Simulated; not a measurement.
**AlSiH₃ (triplet): one geometry, many settings at distance Al1–H4 along a hydrogen transfer = 1.996 Å**

What do other methods and options give for AlSiH₃ (triplet) at this geometry, and how long do they take?

Computed with an electronic-structure code, Gaussian basis. Level: the settings change from run to run.

15 further runs of the same task are left out: 9 for a known fault of the program, 1 for a mislabelled method, 5 that didn't finish.

## 1. The geometry

The geometry derives from fragments relaxed apart (PBE0/def2-TZVP) and kept rigid, so it is no stationary point. A hydrogen atom is moved between rigid fragments.

5 atoms, charge 0, spin multiplicity 3.

Atoms are counted from 1 here; the program's logs count them from 0.

Bond lengths: Al1–H2 1.586 Å, Al1–H3 1.586 Å, H4–Si5 1.508 Å. Angles: H2–Al1–H3 120.0°.

Coordinates:

```
Al   -1.70121    0.00000    0.00000
H    -2.49414    1.37338    0.00000
H    -2.49414   -1.37338    0.00000
H     0.29479    0.00000    0.00000
Si    1.80279    0.00000    0.00000
```

## 2. MP2 on UHF/def2-SVP

Input file in.yaml:

```yaml
crystal:
  periodic: [false, false, false]
  atoms:
    - {symbol: Al, position_ang: [-1.701214, 0.000000, 0.000000]}
    - {symbol: H, position_ang: [-2.494138, 1.373384, 0.000000]}
    - {symbol: H, position_ang: [-2.494138, -1.373384, 0.000000]}
    - {symbol: H, position_ang: [0.294786, 0.000000, 0.000000]}
    - {symbol: Si, position_ang: [1.802786, 0.000000, 0.000000]}
basis:
  gaussian: {orbitals: def2-SVP}
magnetization: {spin_polarized: true, initial_magnetization: 2}
correlation: {method: mp2, electrons: outside_noble_gas}
scf: {lower_state_search: off}
```

Started as:

```bash
$ dft run in.yaml --threads 1 --pin off --events-out ev --progress --plain --max-ram 2393MiB
```

Output:

```text
Functional definition: HF
  name "HF"
  cite "Fock, Z. Phys. 61, 126 (1930) doi:10.1007/BF01340294"
  parent pbe
  exchange = exact_x
  correlation = 0
these checks for a lower state are left out or cut short: stability, starts, cluster_reference, orbital_swaps, neighbouring_geometries, increment
481 factors; integrals over basis functions are off by at most 1.6e-3 eV
mean field evaluation 1: about -14483.1237 eV, gradient 8.4e0 eV
mean field evaluation 2: about -14483.1253 eV, gradient 8.4e0 eV
mean field evaluation 4: about -14484.0839 eV, gradient 1.0e0 eV
mean field evaluation 8: about -14484.1166 eV, gradient 2.9e-3 eV
mean field -14484.11631811 eV, -532.2814570039 hartree, gradient 1.6e-6 eV, S^2 2.029031; 0 other end points of the search recorded, 0 dependent functions left out
10 core orbitals not correlated: weight in the atoms' cores, before any rotation towards them, 1.000 or more for the frozen orbitals, at most 0.000 for the correlated occupied ones
reference -14484.11631811 eV, -532.2814570039 hartree; 6, 4 occupied and 35, 37 virtual orbitals, 481 factors
second order -3.58227459 eV of doubles, -0.00000000 eV of singles
Total energy: -14487.69859270 eV, -532.4131031670 hartree
Checks for a lower state left out: stability, starts, cluster_reference, orbital_swaps, neighbouring_geometries, increment
```

Run time: 0.27 s. Hardware: 1 thread of Arm Neoverse V1, shared host.

From the report: ⟨S²⟩ of the determinant 2.029 (pure triplet: 2.00).

## 3. MP2 on UHF/cc-pVDZ

Changes to in.yaml since step 2:

```diff
@@ -9,5 +9,6 @@
 basis:
-  gaussian: {orbitals: def2-SVP}
+  gaussian: {orbitals: cc-pVDZ}
 magnetization: {spin_polarized: true, initial_magnetization: 2}
-correlation: {method: mp2, electrons: outside_noble_gas}
-scf: {lower_state_search: off}
+correlation: {method: mp2, electrons: valence}
+scf: {lower_state_search: full}
+output: {forces: true}
```

The command is unchanged.

Output, shortened:

```text
Functional definition: HF
  name "HF"
  cite "Fock, Z. Phys. 61, 126 (1930) doi:10.1007/BF01340294"
  parent pbe
[...]
495 factors; integrals over basis functions are off by at most 1.4e-3 eV
[...]
mean field -14488.81051802 eV, -532.4539656688 hartree, gradient 7.4e-6 eV, S^2 2.029294; 16 other end points of the search recorded, 0 dependent functions left out
10 core orbitals not correlated: weight in the atoms' cores, before any rotation towards them, 1.000 or more for the frozen orbitals, at most 0.000 for the correlated occupied ones
reference -14488.81051802 eV, -532.4539656688 hartree; 6, 4 occupied and 35, 37 virtual orbitals, 495 factors
second order -3.68602600 eV of doubles, -0.00000000 eV of singles
[...]
Total energy: -14492.49654402 eV, -532.5894246258 hartree
Atom 0 at    -1.701214     0.000000     0.000000 Å, force     1.365964     0.000000     0.000000 eV/Å
Atom 1 at    -2.494138     1.373384     0.000000 Å, force     0.400904    -0.005107    -0.000000 eV/Å
Atom 2 at    -2.494138    -1.373384     0.000000 Å, force     0.400904     0.005107     0.000000 eV/Å
Atom 3 at     0.294786     0.000000     0.000000 Å, force    -4.095725     0.000000    -0.000000 eV/Å
Atom 4 at     1.802786     0.000000     0.000000 Å, force     1.927953    -0.000000     0.000000 eV/Å
Dipole moment:    -0.932714     0.000000    -0.000000 e Å
```

It took 2.7 s on 1 thread of Arm Neoverse V1, shared host.

From the report: ⟨S²⟩ of the determinant 2.029 (pure triplet: 2.00).

## 4. MRCISD+Q(relaxed)(8,7)/STO-3G

Changes to in.yaml since step 3:

```diff
@@ -9,6 +9,4 @@
 basis:
-  gaussian: {orbitals: cc-pVDZ}
-magnetization: {spin_polarized: true, initial_magnetization: 2}
-correlation: {method: mp2, electrons: valence}
-scf: {lower_state_search: full}
-output: {forces: true}
+  gaussian: {orbitals: STO-3G}
+magnetization: {spin_polarized: false, initial_magnetization: 2}
+correlation: {method: fic_mrcisd_q_relaxed, electrons: outside_noble_gas, active_space: {window: {electrons: 8, orbitals: 7}}}
```

The command is unchanged.

Output:

```text
Functional definition: HF
  name "HF"
  cite "Fock, Z. Phys. 61, 126 (1930) doi:10.1007/BF01340294"
  parent pbe
  exchange = exact_x
  correlation = 0
221 factors; integrals over basis functions are off by at most 5.8e-5 eV
mean field evaluation 1: about -14314.2635 eV, gradient 1.7e1 eV
mean field evaluation 2: about -14314.2653 eV, gradient 1.7e1 eV
mean field evaluation 4: about -14314.7708 eV, gradient 1.3e1 eV
mean field evaluation 8: about -14316.1045 eV, gradient 1.2e0 eV
mean field evaluation 16: about -14316.1353 eV, gradient 9.7e-7 eV
mean field evaluation 32: about -14315.7116 eV, gradient 6.5e0 eV
mean field evaluation 64: about -14315.7116 eV, gradient 6.5e0 eV
mean field -14316.41207117 eV, -526.1184396030 hartree, gradient 1.9e-6 eV, S^2 2.000000; 9 other end points of the search recorded, 0 dependent functions left out
reference -14316.41207117 eV, -526.1184396030 hartree; 16, 14 occupied and 5, 7 virtual orbitals, 221 factors
state -14317.50350733 eV, -526.1585491421 hartree
contracted CI cycle   1: correlation 0.00000000 eV, 0.0000000000 hartree, residual 5.18e0 eV
contracted CI cycle   2: correlation -0.90179117 eV, -0.0331402144 hartree, residual 1.37e0 eV
contracted CI cycle   3: correlation -0.96941559 eV, -0.0356253657 hartree, residual 4.27e-1 eV
contracted CI cycle   4: correlation -0.97561231 eV, -0.0358530912 hartree, residual 1.97e-1 eV
contracted CI cycle   5: correlation -0.97698191 eV, -0.0359034230 hartree, residual 8.34e-2 eV
contracted CI cycle   6: correlation -0.97722928 eV, -0.0359125138 hartree, residual 3.86e-2 eV
contracted CI cycle   7: correlation -0.97728535 eV, -0.0359145741 hartree, residual 1.82e-2 eV
contracted CI cycle   8: correlation -0.97729531 eV, -0.0359149403 hartree, residual 7.30e-3 eV
contracted CI cycle   9: correlation -0.97729675 eV, -0.0359149933 hartree, residual 2.47e-3 eV
contracted CI cycle  10: correlation -0.97729691 eV, -0.0359149990 hartree, residual 8.23e-4 eV
state -14317.50350733 eV, -526.1585491421 hartree; corrected -14318.52090005 eV, -526.1959376347 hartree
state -14317.42560266 eV, -526.1556861983 hartree
contracted CI cycle   1: correlation -0.00000000 eV, -0.0000000000 hartree, residual 5.87e0 eV
contracted CI cycle   2: correlation -1.00191912 eV, -0.0368198486 hartree, residual 1.17e0 eV
contracted CI cycle   3: correlation -1.04822556 eV, -0.0385215788 hartree, residual 3.48e-1 eV
contracted CI cycle   4: correlation -1.05215509 eV, -0.0386659862 hartree, residual 1.34e-1 eV
contracted CI cycle   5: correlation -1.05280467 eV, -0.0386898579 hartree, residual 4.76e-2 eV
contracted CI cycle   6: correlation -1.05287331 eV, -0.0386923806 hartree, residual 1.65e-2 eV
contracted CI cycle   7: correlation -1.05288221 eV, -0.0386927077 hartree, residual 6.08e-3 eV
contracted CI cycle   8: correlation -1.05288340 eV, -0.0386927511 hartree, residual 2.00e-3 eV
contracted CI cycle   9: correlation -1.05288351 eV, -0.0386927552 hartree, residual 6.44e-4 eV
state -14317.42560266 eV, -526.1556861983 hartree; corrected -14318.51526548 eV, -526.1957305680 hartree
state -14317.50350733 eV, -526.1585491421 hartree; corrected -14318.52090005 eV, -526.1959376347 hartree
Total energy: -14318.52090005 eV, -526.1959376347 hartree
```

Run time: 11 s. Hardware: 1 thread of Arm Neoverse V1, shared host.

From the report: 600 determinants; active occupations 2.00, 1.98, 1.97, 1.00, 1.00, 0.04, 0.02.

## 5. CASSCF(10,6)/def2-SVP

Changes to in.yaml since step 4:

```diff
@@ -9,4 +9,5 @@
 basis:
-  gaussian: {orbitals: STO-3G}
+  gaussian: {orbitals: def2-SVP}
 magnetization: {spin_polarized: false, initial_magnetization: 2}
-correlation: {method: fic_mrcisd_q_relaxed, electrons: outside_noble_gas, active_space: {window: {electrons: 8, orbitals: 7}}}
+correlation: {active_space: {window: {electrons: 10, orbitals: 6}, states: [{multiplicity: 3, weights: [1, 1]}], root: 0}}
+accuracy: high
```

The command is unchanged.

Output:

```text
Functional definition: HF
  name "HF"
  cite "Fock, Z. Phys. 61, 126 (1930) doi:10.1007/BF01340294"
  parent pbe
  exchange = exact_x
  correlation = 0
915 factors; integrals over basis functions are off by at most 4.0e-9 eV
mean field evaluation 1: about -14483.1328 eV, gradient 1.1e1 eV
mean field evaluation 2: about -14483.1346 eV, gradient 1.1e1 eV
mean field evaluation 4: about -14483.9542 eV, gradient 1.4e0 eV
mean field evaluation 8: about -14483.9689 eV, gradient 4.3e-3 eV
mean field evaluation 16: about -14483.0904 eV, gradient 5.7e-2 eV
mean field evaluation 32: about -14482.5603 eV, gradient 2.0e-2 eV
mean field evaluation 64: about -14483.8396 eV, gradient 2.0e0 eV
mean field -14483.96891879 eV, -532.2760401787 hartree, gradient 3.2e-8 eV, S^2 2.000000; 13 other end points of the search recorded, 0 dependent functions left out
reference -14483.96891879 eV, -532.2760401787 hartree; 16, 14 occupied and 35, 37 virtual orbitals, 915 factors
state -14483.88796042 eV, -532.2730650135 hartree
state -14479.69380999 eV, -532.1189328280 hartree
Total energy: -14483.88796042 eV, -532.2730650135 hartree
```

Run time: 20 s. Hardware: 1 thread of Arm Neoverse V1, shared host.

From the report: 36 determinants; active occupations (of the averaged states) 2.00, 2.00, 2.00, 1.50, 1.50, 1.00.

## 6. All runs side by side

Where basis and cores are those of an earlier UCCSDT(Q)/cc-pVDZ run (-14493.8167 eV), and the state is the same kind, the miss against it is given.

```tsv
level	correlated	functions	energy (eV)	from UCCSDT(Q) (meV)	time
MP2 on UHF/def2-SVP	outside noble gas	51	-14487.6986		0.27 s
MP2 on UHF/cc-pVDZ	valence	51	-14492.4965	1320.2	2.7 s
MRCISD+Q(relaxed)(8,7)/STO-3G	outside noble gas	21	-14318.5209		11 s
CASSCF(10,6)/def2-SVP (lowest root of an average)		51	-14483.8880		20 s
```

## 7. Results

| quantity | value |
| --- | --- |
| runs | 4 |
| quickest | MP2 on UHF/def2-SVP, 0.27 s |
| slowest | CASSCF(10,6)/def2-SVP (lowest root of an average), 20 s |

In words: Total energies in different bases, with other cores or another treatment of relativity can't be set against each other. CASSCF(10,6)/def2-SVP (lowest root of an average) took 74 times as long as MP2 on UHF/def2-SVP; the jobs differ in more than the method.
